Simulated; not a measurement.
**Si₂H₄ (triplet): correlated methods under varied settings at distance Si1–H5 along a hydrogen transfer = 2.333 Å**

Aim: run Si₂H₄ (triplet) at one geometry under a spread of methods and options, and see what each costs and gives.

Method: the settings change from run to run; program: unnamed code, Gaussian basis.

10 further runs of the same task are left out: 10 that didn't finish.

## 1. The geometry

The geometry derives from fragments relaxed apart (PBE0/def2-TZVP) and kept rigid, so it is no stationary point. A hydrogen atom is moved between rigid fragments.

6 atoms, charge 0, spin multiplicity 3.

Atoms are counted from 1 here; the program's logs count them from 0.

Bond lengths: Si1–H2 1.485 Å, Si1–H3 1.485 Å, Si1–H4 1.485 Å, H5–Si6 1.440 Å. Angles: H2–Si1–H3 109.5°, H2–Si1–H4 109.5°, H3–Si1–H4 109.5°.

Coordinates:

```
Si   -1.7744    0.0000    0.0000
H    -2.2692    1.3997    0.0000
H    -2.2692   -0.6999    1.2122
H    -2.2692   -0.6999   -1.2122
H     0.5586    0.0000    0.0000
Si    1.9986    0.0000    0.0000
```

## 2. MP2 on ROHF/cc-pVDZ

Contents of in.yaml:

```yaml
crystal:
  periodic: [false, false, false]
  atoms:
    - {symbol: Si, position_ang: [-1.774366, 0.000000, 0.000000]}
    - {symbol: H, position_ang: [-2.269238, 1.399708, 0.000000]}
    - {symbol: H, position_ang: [-2.269237, -0.699854, 1.212183]}
    - {symbol: H, position_ang: [-2.269238, -0.699854, -1.212182]}
    - {symbol: H, position_ang: [0.558634, 0.000000, 0.000000]}
    - {symbol: Si, position_ang: [1.998634, 0.000000, 0.000000]}
basis:
  gaussian: {orbitals: cc-pVDZ}
magnetization: {spin_polarized: false, initial_magnetization: 2}
correlation: {method: mp2, electrons: outside_noble_gas}
```

Launch:

```sh
$ dft run in.yaml --threads 1 --pin off --events-out ev --progress --plain --max-ram 2393MiB
```

What it wrote:

```text
Functional definition: HF
  name "HF"
  cite "Fock, Z. Phys. 61, 126 (1930) doi:10.1007/BF01340294"
  parent pbe
  exchange = exact_x
  correlation = 0
540 factors; integrals over basis functions are off by at most 1.1e-3 eV
mean field evaluation 1: about -15782.1969 eV, gradient 1.0e1 eV
mean field evaluation 2: about -15782.1992 eV, gradient 1.0e1 eV
mean field evaluation 4: about -15783.4099 eV, gradient 1.2e0 eV
mean field evaluation 8: about -15783.4321 eV, gradient 9.4e-5 eV
mean field evaluation 16: about -15782.4974 eV, gradient 2.0e0 eV
mean field evaluation 32: about -15783.4312 eV, gradient 7.3e-1 eV
mean field evaluation 64: about -15783.4322 eV, gradient 1.1e-1 eV
mean field -15783.43207825 eV, -580.0304304811 hartree, gradient 1.2e-6 eV, S^2 2.000000; 6 other end points of the search recorded, 0 dependent functions left out
mean field evaluation 96: about -15783.5913 eV, gradient 1.6e-1 eV
mean field evaluation 128: about -15783.4294 eV, gradient 1.4e0 eV
mean field evaluation 160: about -15783.3330 eV, gradient 4.3e0 eV
mean field evaluation 192: about -15783.0403 eV, gradient 1.5e-2 eV
10 core orbitals not correlated: weight in the atoms' cores, before any rotation towards them, 1.000 or more for the frozen orbitals, at most 0.000 for the correlated occupied ones
reference -15783.43207825 eV, -580.0304304811 hartree; 7, 5 occupied and 39, 41 virtual orbitals, 540 factors
second order -4.57559996 eV of doubles, -0.09554938 eV of singles
Total energy: -15788.10322759 eV, -580.2020920531 hartree
```

Run time: 4.4 s. Hardware: 1 thread of Arm Neoverse V2, shared host.

## 3. CCSDT on UHF/STO-3G

in.yaml, as its differences from that of step 2:

```diff
@@ -10,4 +10,5 @@
 basis:
-  gaussian: {orbitals: cc-pVDZ}
-magnetization: {spin_polarized: false, initial_magnetization: 2}
-correlation: {method: mp2, electrons: outside_noble_gas}
+  gaussian: {orbitals: STO-3G}
+magnetization: {spin_polarized: true, initial_magnetization: 2}
+correlation: {method: ccsdt, electrons: outside_noble_gas}
+scf: {lower_state_search: full}
```

Same command.

What it wrote (excerpt; [...] marks lines left out):

```text
Functional definition: HF
  name "HF"
  cite "Fock, Z. Phys. 61, 126 (1930) doi:10.1007/BF01340294"
  parent pbe
[...]
357 factors; integrals over basis functions are off by at most 2.7e-8 eV
[...]
mean field -15601.02355080 eV, -573.3270407383 hartree, gradient 1.4e-6 eV, S^2 2.008095; 18 other end points of the search recorded, 0 dependent functions left out
determinant -15601.02355080 eV, -573.3270407383 hartree, with singles and doubles -15603.38335399 eV, -573.4137619060 hartree
determinant -15599.71567163 eV, -573.2789770654 hartree, with singles and doubles -15601.83463476 eV, -573.3568475241 hartree
determinant -15597.68020004 eV, -573.2041748640 hartree, with singles and doubles -15601.74234794 eV, -573.3534560461 hartree
10 core orbitals not correlated: weight in the atoms' cores, before any rotation towards them, 1.000 or more for the frozen orbitals, at most 0.000 for the correlated occupied ones
reference -15601.02355080 eV, -573.3270407383 hartree; 7, 5 occupied and 5, 7 virtual orbitals, 357 factors
second order -1.50297272 eV of doubles, -0.00000000 eV of singles
cycle   1  -2.02372037 eV  change   -5.2e-1 eV  update   6.7e-2
[...]
cycle  13  -2.37738810 eV  change   -4.8e-7 eV  update   5.1e-7
Total energy: -15603.40093890 eV, -573.4144081395 hartree
```

It took 1.2 s on 1 thread of Arm Neoverse V2, shared host.

From the report: ⟨S²⟩ of the determinant 2.008 (pure triplet: 2.00); correlation -2.3774 eV; T1 0.006; largest double amplitude 0.09.

## 4. MP2 on UHF/6-31G*

in.yaml, as its differences from that of step 3:

```diff
@@ -10,5 +10,5 @@
 basis:
-  gaussian: {orbitals: STO-3G}
+  gaussian: {orbitals: "6-31G*"}
 magnetization: {spin_polarized: true, initial_magnetization: 2}
-correlation: {method: ccsdt, electrons: outside_noble_gas}
-scf: {lower_state_search: full}
+correlation: {method: mp2, electrons: all}
+output: {forces: true}
```

Same command.

What it wrote (excerpt; [...] marks lines left out):

```text
Functional definition: HF
  name "HF"
  cite "Fock, Z. Phys. 61, 126 (1930) doi:10.1007/BF01340294"
  parent pbe
[...]
458 factors; integrals over basis functions are off by at most 8.4e-4 eV
[...]
mean field -15782.58521245 eV, -579.9993087370 hartree, gradient 7.6e-11 eV, S^2 2.025905; 12 other end points of the search recorded, 0 dependent functions left out
reference -15782.58521245 eV, -579.9993087370 hartree; 17, 15 occupied and 29, 31 virtual orbitals, 458 factors
second order -3.96887383 eV of doubles, -0.00000000 eV of singles
[...]
WARN: the results are in doubt because the forces break the atoms' symmetry
Total energy: -15786.55408628 eV, -580.1451621602 hartree
Atom 0 at    -1.774366     0.000000     0.000000 Å, force    -0.636905    -0.251841     0.435917 eV/Å
Atom 1 at    -2.269238     1.399708     0.000000 Å, force     0.070528     0.078269    -0.025140 eV/Å
Atom 2 at    -2.269237    -0.699854     1.212183 Å, force    -0.139041    -0.021254     0.036840 eV/Å
Atom 3 at    -2.269238    -0.699854    -1.212182 Å, force     0.070463    -0.017467    -0.080560 eV/Å
Atom 4 at     0.558634     0.000000     0.000000 Å, force    -1.752169     0.440760    -0.761716 eV/Å
Atom 5 at     1.998634     0.000000     0.000000 Å, force     2.387123    -0.228467     0.394659 eV/Å
Dipole moment:     0.027117    -0.004308     0.007435 e Å
In doubt: the forces break the atoms' symmetry
```

Wall time 13 s (1 thread of Arm Neoverse V2, shared host).

From the report: ⟨S²⟩ of the determinant 2.026 (pure triplet: 2.00). Mind the lines of doubt at the end of the log.

## 5. NEVPT4(SD)(8,5)/6-31G

in.yaml, as its differences from that of step 4:

```diff
@@ -10,5 +10,4 @@
 basis:
-  gaussian: {orbitals: "6-31G*"}
-magnetization: {spin_polarized: true, initial_magnetization: 2}
-correlation: {method: mp2, electrons: all}
-output: {forces: true}
+  gaussian: {orbitals: 6-31G}
+magnetization: {spin_polarized: false, initial_magnetization: 2}
+correlation: {method: fic_nevpt4_sd, electrons: outside_noble_gas, active_space: {window: {electrons: 8, orbitals: 5}, states: [{multiplicity: 3, weights: [0.5, 0.5, 0.5, 1]}]}}
```

The command is unchanged.

What it wrote (excerpt; [...] marks lines left out):

```text
Functional definition: HF
  name "HF"
  cite "Fock, Z. Phys. 61, 126 (1930) doi:10.1007/BF01340294"
  parent pbe
[...]
720 factors; integrals over basis functions are off by at most 1.4e-7 eV
[...]
mean field -15780.97969690 eV, -579.9403071290 hartree, gradient 2.5e-6 eV, S^2 2.000000; 6 other end points of the search recorded, 0 dependent functions left out
reference -15780.97969690 eV, -579.9403071290 hartree; 17, 15 occupied and 17, 19 virtual orbitals, 720 factors
state -15780.80863849 eV, -579.9340208483 hartree
state -15777.09785431 eV, -579.7976520449 hartree
state -15774.83792114 eV, -579.7146010325 hartree
state -15774.33482951 eV, -579.6961127565 hartree
state -15780.80863849 eV, -579.9340208483 hartree; corrected -15784.00837198 eV, -580.0516088853 hartree
state -15777.09785431 eV, -579.7976520449 hartree; corrected -15780.32047414 eV, -579.9160811391 hartree
state -15774.83792114 eV, -579.7146010325 hartree; corrected -15779.49449646 eV, -579.8857270195 hartree
state -15774.33482951 eV, -579.6961127565 hartree; corrected -15778.04734428 eV, -579.8325451576 hartree
Total energy: -15779.98360623 eV, -579.9037014718 hartree
```

Wall time 3.3 s (1 thread of Arm Neoverse V2, shared host).

From the report: 25 determinants; active occupations (of the averaged states) 2.00, 1.61, 1.60, 1.59, 1.20.

## 6. CCSD on ROHF/6-31G

in.yaml, as its differences from that of step 5:

```diff
@@ -12,2 +12,3 @@
 magnetization: {spin_polarized: false, initial_magnetization: 2}
-correlation: {method: fic_nevpt4_sd, electrons: outside_noble_gas, active_space: {window: {electrons: 8, orbitals: 5}, states: [{multiplicity: 3, weights: [0.5, 0.5, 0.5, 1]}]}}
+correlation: {method: ccsd, electrons: valence}
+output: {forces: true}
```

The command is unchanged.

What it wrote (excerpt; [...] marks lines left out):

```text
Functional definition: HF
  name "HF"
  cite "Fock, Z. Phys. 61, 126 (1930) doi:10.1007/BF01340294"
  parent pbe
[...]
408 factors; integrals over basis functions are off by at most 1.8e-4 eV
[...]
mean field -15780.97955464 eV, -579.9403019009 hartree, gradient 3.0e-6 eV, S^2 2.000000; 8 other end points of the search recorded, 0 dependent functions left out
[...]
determinant -15780.97955464 eV, -579.9403019009 hartree, with singles and doubles -15784.17170758 eV, -580.0576113579 hartree
determinant -15779.73632951 eV, -579.8946142199 hartree, with singles and doubles -15783.62577092 eV, -580.0375485556 hartree
determinant -15780.97955464 eV, -579.9403019009 hartree, with singles and doubles -15784.17163330 eV, -580.0576086279 hartree
determinant -15779.73632951 eV, -579.8946142199 hartree, with singles and doubles -15783.62490216 eV, -580.0375166293 hartree
[...]
reference -15780.97955464 eV, -579.9403019009 hartree; 7, 5 occupied and 17, 19 virtual orbitals, 408 factors
second order -2.21007837 eV of doubles, -0.03522784 eV of singles
cycle   1  -3.19208065 eV  change   -2.0e-6 eV  update   1.4e-6
[...]
cycle   5  -3.19208089 eV  change    1.1e-9 eV  update   1.1e-9
[...]
Total energy: -15784.17163553 eV, -580.0576087100 hartree
Atom 0 at    -1.774366     0.000000     0.000000 Å, force    -0.063923     0.016055     0.000000 eV/Å
Atom 1 at    -2.269238     1.399708     0.000000 Å, force    -0.155320     0.618137    -0.000000 eV/Å
Atom 2 at    -2.269237    -0.699854     1.212183 Å, force    -0.150293    -0.315302     0.540618 eV/Å
Atom 3 at    -2.269238    -0.699854    -1.212182 Å, force    -0.150293    -0.315302    -0.540618 eV/Å
Atom 4 at     0.558634     0.000000     0.000000 Å, force    -2.473016    -0.000231     0.000000 eV/Å
Atom 5 at     1.998634     0.000000     0.000000 Å, force     2.992845    -0.003357    -0.000000 eV/Å
Dipole moment:     0.071421    -0.000351    -0.000000 e Å
```

It took 2.9 s on 1 thread of Arm Neoverse V2, shared host.

From the report: correlation -3.1921 eV; T1 0.017; largest double amplitude 0.08.

## 7. MP2 on UHF/def2-mTZVP

in.yaml, as its differences from that of step 6:

```diff
@@ -10,5 +10,4 @@
 basis:
-  gaussian: {orbitals: 6-31G}
-magnetization: {spin_polarized: false, initial_magnetization: 2}
-correlation: {method: ccsd, electrons: valence}
-output: {forces: true}
+  gaussian: {orbitals: def2-mTZVP}
+magnetization: {spin_polarized: true, initial_magnetization: 2}
+correlation: {method: mp2, electrons: valence}
```

The command is unchanged.

What it wrote (excerpt; [...] marks lines left out):

```text
Functional definition: HF
  name "HF"
  cite "Fock, Z. Phys. 61, 126 (1930) doi:10.1007/BF01340294"
  parent pbe
[...]
510 factors; integrals over basis functions are off by at most 8.0e-4 eV
[...]
mean field -15783.51472018 eV, -580.0334675162 hartree, gradient 1.2e-8 eV, S^2 2.014840; 15 other end points of the search recorded, 0 dependent functions left out
10 core orbitals not correlated: weight in the atoms' cores, before any rotation towards them, 1.000 or more for the frozen orbitals, at most 0.000 for the correlated occupied ones
reference -15783.51472018 eV, -580.0334675162 hartree; 7, 5 occupied and 39, 41 virtual orbitals, 510 factors
second order -3.43531993 eV of doubles, -0.00000000 eV of singles
Total energy: -15786.95004011 eV, -580.1597131950 hartree
```

Wall time 3.6 s (1 thread of Arm Neoverse V2, shared host).

From the report: ⟨S²⟩ of the determinant 2.015 (pure triplet: 2.00).

## 8. BCCD(T)/6-31G

in.yaml, as its differences from that of step 7:

```diff
@@ -10,4 +10,6 @@
 basis:
-  gaussian: {orbitals: def2-mTZVP}
-magnetization: {spin_polarized: true, initial_magnetization: 2}
-correlation: {method: mp2, electrons: valence}
+  gaussian: {orbitals: 6-31G}
+magnetization: {spin_polarized: false, initial_magnetization: 2}
+hamiltonian: {xc: {name: B3LYP}}
+correlation: {method: bccd_t, electrons: all}
+output: {forces: true}
```

The command is unchanged.

What it wrote (excerpt; [...] marks lines left out):

```text
Functional definition: B3LYP
  name "B3LYP"
  cite "Stephens, Devlin, Chabalowski & Frisch, J. Phys. Chem. 98, 11623 (1994) doi:10.1021/j100096a001"
  cite "Becke, Phys. Rev. A 38, 3098 (1988) doi:10.1103/PhysRevA.38.3098"
  cite "Lee, Yang & Parr, Phys. Rev. B 37, 785 (1988) doi:10.1103/PhysRevB.37.785"
  cite "Vosko, Wilk & Nusair, Can. J. Phys. 58, 1200 (1980) doi:10.1139/p80-159"
[...]
408 factors; integrals over basis functions are off by at most 1.8e-4 eV
[...]
mean field -15814.56054336 eV, -581.1743804742 hartree, gradient 1.3e-10 eV, S^2 2.000000; 10 other end points of the search recorded, 0 dependent functions left out
[...]
reference -15780.67567359 eV, -579.9291344784 hartree; 17, 15 occupied and 17, 19 virtual orbitals, 408 factors
second order -2.55167183 eV of doubles, -0.27335975 eV of singles
cycle   1  -3.38290201 eV  change   -5.6e-1 eV  update   6.9e-2
[...]
cycle   7  -3.68054927 eV  change   1.2e-10 eV  update   2.3e-9
perturbative correction -0.04392422 eV, -0.0016141854 hartree
[...]
WARN: the results are in doubt because the forces break the atoms' symmetry
Total energy: -15784.40014709 eV, -580.0660063547 hartree
Atom 0 at    -1.774366     0.000000     0.000000 Å, force    -0.028943    -0.016148    -0.002376 eV/Å
Atom 1 at    -2.269238     1.399708     0.000000 Å, force    -0.153780     0.641449     0.000479 eV/Å
Atom 2 at    -2.269237    -0.699854     1.212183 Å, force    -0.158416    -0.314577     0.550986 eV/Å
Atom 3 at    -2.269238    -0.699854    -1.212182 Å, force    -0.159277    -0.314343    -0.549620 eV/Å
Atom 4 at     0.558634     0.000000     0.000000 Å, force    -2.492755     0.000252     0.000035 eV/Å
Atom 5 at     1.998634     0.000000     0.000000 Å, force     2.993171     0.003367     0.000496 eV/Å
Dipole moment:     0.075682     0.000346     0.000050 e Å
In doubt: the forces break the atoms' symmetry
```

Run time: 47 s. Hardware: 1 thread of Arm Neoverse V2, shared host; peak memory 0.25 GiB.

From the report: correlation -3.7245 eV; largest double amplitude 0.08. The program marks this result as in doubt; its last lines say why.

## 9. All runs side by side

Where basis and cores are those of an earlier UCCSDT(Q)/cc-pVDZ run (-15789.6368 eV), and the state is the same kind, the miss against it is given. † marks a result that the program doubts.

| level | correlated | functions | energy (eV) | from UCCSDT(Q) (meV) | time |
| --- | --- | --- | --- | --- | --- |
| MP2 on ROHF/cc-pVDZ | outside noble gas | 56 | -15788.1032 | 1533.6 | 4.4 s |
| CCSDT on UHF/STO-3G | outside noble gas | 22 | -15603.4009 |  | 1.2 s |
| MP2 on UHF/6-31G* † | all | 46 | -15786.5541 |  | 13 s |
| NEVPT4(SD)(8,5)/6-31G (mean of several states) | outside noble gas | 34 | -15779.9836 |  | 3.3 s |
| CCSD on ROHF/6-31G | valence | 34 | -15784.1716 |  | 2.9 s |
| MP2 on UHF/def2-mTZVP | valence | 56 | -15786.9500 |  | 3.6 s |
| BCCD(T)/6-31G (on B3LYP orbitals) † | all | 34 | -15784.4001 |  | 47 s |

## 10. What came out

```
quantity                                      value
    runs                                          7
quickest                 CCSDT on UHF/STO-3G, 1.2 s
 slowest  BCCD(T)/6-31G (on B3LYP orbitals) †, 47 s
```

What this shows: Total energies in different bases, with other cores or another treatment of relativity can't be set against each other. BCCD(T)/6-31G (on B3LYP orbitals) † took 38 times as long as CCSDT on UHF/STO-3G; the jobs differ in more than the method.
